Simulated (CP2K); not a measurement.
# SiH2Cl2 (dichlorosilane (DCS)), step by step

Wanted: a geometry optimisation (AM1), then the harmonic vibrations of SiH2Cl2 (dichlorosilane (DCS)). 

Program for the calculation: CP2K 2026.2.

2 further runs of the same task are left out: 2 set aside as unsound or not needed.

**Experimental background.**

NIST CCCBDB quotes, for the gas: dipole moment 1.13 D.

From NIST-JANAF tables, for the gas at 298.15 K: heat of formation -76.6 kcal/mol.

The runs below are set against these values where they give the same quantity.

## 1. Starting point

The species is SiH2Cl2 (5 atoms), meant as a singlet with charge 0. SMILES: `Cl[SiH2]Cl`. Geometry: relaxed at PBE0-D4/def2-TZVP. The run starts from this shape.

Bond lengths: Cl1–Si2 2.040 Å, Si2–Cl3 2.040 Å, Si2–H4 1.476 Å, Si2–H5 1.476 Å. Angles: Cl1–Si2–Cl3 110.1°, Cl1–Si2–H4 108.5°, Cl1–Si2–H5 108.5°, Cl3–Si2–H4 108.5°, Cl3–Si2–H5 108.5°, H4–Si2–H5 112.7°.

## 2. A geometry optimisation at AM1 (run 1)

molecule.xyz reads:

```xyz
5

Cl    -1.036100    -0.393400     1.609300
Si     0.136800    -0.071700    -0.028900
Cl    -0.799200     1.196800    -1.324000
H      0.352000    -1.362200    -0.711200
H      1.396500     0.556600     0.413400
```

run.inp reads:

```
&GLOBAL
    PROJECT_NAME run
    RUN_TYPE GEO_OPT
    PRINT_LEVEL LOW
&END GLOBAL

&FORCE_EVAL
    METHOD QS
    &DFT
        &QS
            METHOD AM1
            EPS_DEFAULT 1.0E-10
            &SE
                &COULOMB
                    CUTOFF [angstrom] 50
                    RC_RANGE [angstrom] 0
                &END COULOMB
                &EXCHANGE
                    CUTOFF [angstrom] 50
                    RC_RANGE [angstrom] 0
                &END EXCHANGE
            &END SE
        &END QS
        &POISSON
            PERIODIC NONE
            POISSON_SOLVER ANALYTIC
        &END POISSON
        &SCF
            SCF_GUESS ATOMIC
            EPS_SCF 1.0E-07
            MAX_SCF 80
            ADDED_MOS 2
            &DIAGONALIZATION
                ALGORITHM STANDARD
            &END DIAGONALIZATION
            &MIXING
                METHOD DIRECT_P_MIXING
                ALPHA 0.4
            &END MIXING
        &END SCF
        &PRINT
            &MOMENTS
                PERIODIC F
                REFERENCE COM
                MAX_MOMENT 1
            &END MOMENTS
            &MULLIKEN OFF
            &END MULLIKEN
            &HIRSHFELD OFF
            &END HIRSHFELD
        &END PRINT
    &END DFT
    &SUBSYS
        &CELL
            ABC 10.4 10.6 10.9
            PERIODIC NONE
        &END CELL
        &TOPOLOGY
            COORD_FILE_NAME molecule.xyz
            COORD_FILE_FORMAT XYZ
            &CENTER_COORDINATES
            &END CENTER_COORDINATES
        &END TOPOLOGY
    &END SUBSYS
&END FORCE_EVAL

&MOTION
    &GEO_OPT
        OPTIMIZER BFGS
        MAX_ITER 100
        MAX_FORCE 1.0E-04
        RMS_FORCE 6.7E-05
    &END GEO_OPT
    &PRINT
        &TRAJECTORY
            &EACH
                GEO_OPT 1
            &END EACH
        &END TRAJECTORY
        &FORCES ON
            &EACH
                GEO_OPT 1
            &END EACH
        &END FORCES
        &RESTART OFF
        &END RESTART
        &RESTART_HISTORY OFF
        &END RESTART_HISTORY
    &END PRINT
&END MOTION
```

Launch:

```console
OMP_NUM_THREADS=1 cp2k.psmp run.inp > run.out
```

The log of the run:

```text
CP2K| version string:                                       CP2K version 2026.2
 CP2K| Input file name                                                   run.inp

 GLOBAL| Basis set file name                                           BASIS_SET
 GLOBAL| Potential file name                                           POTENTIAL
 GLOBAL| Coordinate file name                                       molecule.xyz
 GLOBAL| Method name                                                        CP2K
 GLOBAL| Project name                                                        run
 GLOBAL| Run type                                                        GEO_OPT
 GLOBAL| FFT library                                                       FFTW3
 GLOBAL| Diagonalization library                                       ScaLAPACK
 GLOBAL| Global print level                                                  LOW
 GLOBAL| Total number of message passing processes                             1
 GLOBAL| Number of threads for this process                                    1
 GLOBAL| CPU model name                                                  UNKNOWN

 GENERATE|  Preliminary Number of Bonds generated:                             0
 GENERATE|  Achieved consistency in connectivity generation.

                                   2008 - 2015

 SEMIEMPIRICAL|                             Coulomb Integral cutoff/taper values
 SEMIEMPIRICAL| Cutoff [a.u.]                                             94.486
 SEMIEMPIRICAL| Taper  [a.u.]                                             94.486
 SEMIEMPIRICAL| Range  [a.u.]                                              0.000

 SEMIEMPIRICAL|                            Exchange Integral cutoff/taper values
 SEMIEMPIRICAL| Cutoff [a.u.]                                             94.486
 SEMIEMPIRICAL| Taper  [a.u.]                                             94.486
 SEMIEMPIRICAL| Range  [a.u.]                                              0.000

 TOTAL NUMBERS AND MAXIMUM NUMBERS

  Total number of            - Atomic kinds:                                   3
                             - Atoms:                                          5
                             - Shell sets:                                     8
                             - Shells:                                         8
                             - Primitive Cartesian functions:                 48
                             - Cartesian basis functions:                     14
                             - Spherical basis functions:                     14

  Maximum angular momentum of the orbital basis functions:                     1

 SCF PARAMETERS         Density guess:                                    ATOMIC
                        --------------------------------------------------------
                        max_scf:                                              80
                        max_scf_history:                                       0
                        max_diis:                                              4
                        --------------------------------------------------------
                        eps_scf:                                        1.00E-07
                        eps_scf_history:                                0.00E+00
                        eps_diis:                                       1.00E-01
                        eps_eigval:                                     1.00E-05
                        --------------------------------------------------------
                        level_shift [a.u.]:                             0.000000
                        added MOs                                         2    0
                        --------------------------------------------------------
                        Mixing method:                           DIRECT_P_MIXING
                        --------------------------------------------------------
                        No outer SCF

 BFGS| Use rational function optimization for step estimation:                NO
 BFGS| Use model Hessian for initial guess:                                  YES
 BFGS| Restart Hessian:                                                       NO
 BFGS| Trust radius:                                                       0.472

 *******************************************************************************
 ***                     STARTING GEOMETRY OPTIMIZATION                      ***
 ***                                   BFGS                                  ***
 *******************************************************************************

 Extrapolation method: initial_guess

 Number of electrons:                                                         20
 Number of occupied orbitals:                                                 10
 Number of molecular orbitals:                                                12

 Number of orbital functions:                                                 14
 Number of independent orbital functions:                                     14

 SCF WAVEFUNCTION OPTIMIZATION

[... 23 lines left out ...]
  *** SCF run converged in    20 steps ***
[... 11 lines left out ...]
 SE_DIPOLE| Dipole type                                             non-periodic
[... 2 lines left out ...]
 SE_DIPOLE| Derivative [a.u.]       0.00000000       0.00000000       0.00000000
[... 39 lines left out ...]
  *** SCF run converged in    10 steps ***
[... 11 lines left out ...]
 SE_DIPOLE| Dipole type                                             non-periodic
[... 2 lines left out ...]
 SE_DIPOLE| Derivative [a.u.]       0.00000000       0.00000000       0.00000000
[... 17 lines left out ...]
 OPT| Maximum step size is converged                                          NO
[... 6 lines left out ...]
 OPT| Convergence limit for maximum gradient                        0.0001000000
[... 4 lines left out ...]
 OPT| RMS gradient is converged                                               NO
[... 42 lines left out ...]
  Total energy [eV]:                                         -861.43241949355115
[... 5 lines left out ...]
 SE_DIPOLE| Moment [a.u.]          -0.62494786       0.28058374       0.10167817
[... 8 lines left out ...]
 OPT| Total energy [hartree]                                      -31.6570602963
[... 13 lines left out ...]
 OPT| Convergence limit for RMS step size                           0.0015000000
[... 4 lines left out ...]
 OPT| Maximum gradient is converged                                           NO
[... 22 lines left out ...]
  Step     Update method      Time    Convergence         Total energy    Change
[... 21 lines left out ...]
  Heat of formation [kcal/mol]:                               -80.89444632375292
[... 3 lines left out ...]
 SE_DIPOLE| Moment [Debye]         -1.58695091       0.71251344       0.25817602
[... 17 lines left out ...]
 OPT| Convergence limit for maximum step size                       0.0030000000
[... 4 lines left out ...]
 OPT| RMS step size is converged                                              NO
[... 6 lines left out ...]
 OPT| Convergence limit for RMS gradient                            0.0000670000
[... 32 lines left out ...]
  *** SCF run converged in    10 steps ***
[... 11 lines left out ...]
 SE_DIPOLE| Dipole type                                             non-periodic
[... 2 lines left out ...]
 SE_DIPOLE| Derivative [a.u.]       0.00000000       0.00000000       0.00000000
[... 17 lines left out ...]
 OPT| Maximum step size is converged                                          NO
[... 6 lines left out ...]
 OPT| Convergence limit for maximum gradient                        0.0001000000
[... 4 lines left out ...]
 OPT| RMS gradient is converged                                               NO
[... 38 lines left out ...]
  Total energy [eV]:                                         -861.43274629241728
[... 5 lines left out ...]
 SE_DIPOLE| Moment [a.u.]          -0.62611160       0.28112392       0.10184751
[... 8 lines left out ...]
 OPT| Total energy [hartree]                                      -31.6570723060
[... 13 lines left out ...]
 OPT| Convergence limit for RMS step size                           0.0015000000
[... 4 lines left out ...]
 OPT| Maximum gradient is converged                                           NO
[... 22 lines left out ...]
  Step     Update method      Time    Convergence         Total energy    Change
[... 24 lines left out ...]
  Heat of formation [kcal/mol]:                               -80.89864378175525
[... 1 line left out ...]
 SE_DIPOLE| Dipole type                                             non-periodic
 SE_DIPOLE| Moment [a.u.]          -0.62788812       0.28191909       0.10213945
 SE_DIPOLE| Moment [Debye]         -1.59593227       0.71656679       0.25961257
 SE_DIPOLE| Derivative [a.u.]       0.00000000       0.00000000       0.00000000

 ENERGY| Total FORCE_EVAL ( QS ) energy [hartree]            -31.657072558150301

 OPT| **************************************************************************
 OPT| Step number                                                              6
 OPT| Optimization method                                                   BFGS
 OPT| Total energy [hartree]                                      -31.6570725582
 OPT| Effective energy change [hartree]                            -0.0000002522
 OPT| Predicted energy change [hartree]                            -0.0000002201
 OPT| Scaling factor                                                0.0000000000
 OPT| Step size                                                     0.0017154752
 OPT| Trust radius                                                  0.4724315332
 OPT| Decrease in energy                                                     YES
 OPT| Used time [s]                                                        0.017
 OPT|
 OPT| Maximum step size                                             0.0017154752
 OPT| Convergence limit for maximum step size                       0.0030000000
 OPT| Maximum step size is converged                                         YES
 OPT|
 OPT| RMS step size                                                 0.0008403175
 OPT| Convergence limit for RMS step size                           0.0015000000
 OPT| RMS step size is converged                                             YES
 OPT|
 OPT| Maximum gradient                                              0.0000638766
 OPT| Convergence limit for maximum gradient                        0.0001000000
 OPT| Maximum gradient is converged                                          YES
 OPT|
 OPT| RMS gradient                                                  0.0000223471
 OPT| Convergence limit for RMS gradient                            0.0000670000
 OPT| RMS gradient is converged                                              YES
 OPT| **************************************************************************
 OPT| Estimated peak process memory after this step [MiB]                    139

 *******************************************************************************
 ***                    GEOMETRY OPTIMIZATION COMPLETED                      ***
 *******************************************************************************

 write_final_structure: Optimization converged, writing XYZ file gladly:
  run-FINAL-1_6.xyz

 write_final_structure: Optimization converged, writing CIF file gladly:
  run-FINAL-1_6.cif

 write_final_structure: Done!

                    Reevaluating energy at the minimum

 Extrapolation method: ASPC

 Number of electrons:                                                         20
 Number of occupied orbitals:                                                 10
 Number of molecular orbitals:                                                12

 Number of orbital functions:                                                 14
 Number of independent orbital functions:                                     14

 SCF WAVEFUNCTION OPTIMIZATION

  Step     Update method      Time    Convergence         Total energy    Change
  ------------------------------------------------------------------------------
     1 P_Mix/Diag. 0.40E+00    0.0     0.00006709       -31.6570725368 -3.17E+01
     2 P_Mix/Diag. 0.40E+00    0.0     0.00004726       -31.6570725436 -6.76E-09
     3 DIIS/Diag.  0.41E-05    0.0     0.00005303       -31.6570725484 -4.88E-09
     4 DIIS/Diag.  0.18E-05    0.0     0.00000337       -31.6570725581 -9.68E-09
     5 DIIS/Diag.  0.12E-05    0.0     0.00000576       -31.6570725581 -1.90E-11
     6 DIIS/Diag.  0.97E-06    0.0     0.00000452       -31.6570725581 -2.76E-12
     7 DIIS/Diag.  0.84E-06    0.0     0.00000278       -31.6570725581  6.11E-13
     8 DIIS/Diag.  0.10E-06    0.0     0.00000035       -31.6570725582 -8.33E-12
     9 DIIS/Diag.  0.44E-07    0.0     0.00000028       -31.6570725582 -7.82E-14
    10 DIIS/Diag.  0.94E-07    0.0     0.00000025       -31.6570725582  3.91E-14
    11 DIIS/Diag.  0.46E-07    0.0     0.00000002       -31.6570725582 -3.91E-14

  *** SCF run converged in    11 steps ***

  Core-core repulsion energy [eV]:                            743.91299301043205
  Core Hamiltonian energy [eV]:                             -1403.53240518910434
  Two-electron integral energy [eV]:                         -403.62668195202161
  Electronic energy [eV]:                                   -1605.34574616511532

  Total energy [eV]:                                         -861.43275315468304

  Atomic reference energy [eV]:                               857.92465621085080
  Heat of formation [kcal/mol]:                               -80.89864378176863

 SE_DIPOLE| Dipole type                                             non-periodic
 SE_DIPOLE| Moment [a.u.]          -0.62788831       0.28191918       0.10213948
 SE_DIPOLE| Moment [Debye]         -1.59593275       0.71656701       0.25961265
 SE_DIPOLE| Derivative [a.u.]       0.00000000       0.00000000       0.00000000

 ENERGY| Total FORCE_EVAL ( QS ) energy [hartree]            -31.657072558150325

 MEMORY| Estimated peak process memory [MiB]                                 139

 -------------------------------------------------------------------------------
 -                                                                             -
 -                                T I M I N G                                  -
 -                                                                             -
 -------------------------------------------------------------------------------
 SUBROUTINE                       CALLS  ASD         SELF TIME        TOTAL TIME
                                MAXIMUM       AVERAGE  MAXIMUM  AVERAGE  MAXIMUM
 CP2K                                 1  1.0    0.002    0.002    0.140    0.140
 cp_geo_opt                           1  2.0    0.000    0.000    0.133    0.133
 geoopt_bfgs                          1  3.0    0.001    0.001    0.133    0.133
 cp_eval_at                           8  4.0    0.001    0.001    0.129    0.129
 qs_energies                          8  5.9    0.000    0.000    0.122    0.122
 qs_forces                            7  5.0    0.000    0.000    0.113    0.113
 scf_env_do_scf                       8  6.9    0.000    0.000    0.110    0.110
 scf_env_do_scf_inner_loop           96  7.9    0.003    0.003    0.110    0.110
 qs_scf_new_mos                      96  8.9    0.001    0.001    0.078    0.078
 calculate_dm_sparse                103  9.9    0.000    0.000    0.056    0.056
 cp_dbcsr_plus_fm_fm_t              103 10.9    0.001    0.001    0.055    0.055
 dbcsr_multiply_generic             103 11.9    0.003    0.003    0.042    0.042
 rebuild_ks_matrix                  103  9.7    0.000    0.000    0.023    0.023
 build_se_fock_matrix               103 10.7    0.001    0.001    0.023    0.023
 make_m2s                           206 12.9    0.001    0.001    0.022    0.022
 -------------------------------------------------------------------------------

 -------------------------------------------------------------------------------
```

It took 0.38 s on 1 thread of Arm Neoverse V1, shared host.

The path in brief:

```
step  energy from the first frame kept (eV)  largest force (eV/Å)
   1                                 0.0000                0.2118
   2                                -0.0055                0.0250
   3                                -0.0056                0.0195
   4                                -0.0058                0.0099
   5                                -0.0058                0.0075
   6                                -0.0058                0.0036
   7                                -0.0058                0.0036
```

After the run. Bond lengths: Cl1–Si2 2.064 Å, Si2–Cl3 2.064 Å, Si2–H4 1.461 Å, Si2–H5 1.461 Å. Angles: Cl1–Si2–Cl3 109.6°, Cl1–Si2–H4 109.5°, Cl1–Si2–H5 109.5°, Cl3–Si2–H4 109.5°, Cl3–Si2–H5 109.5°, H4–Si2–H5 109.2°.

[end of part 1 of 2]
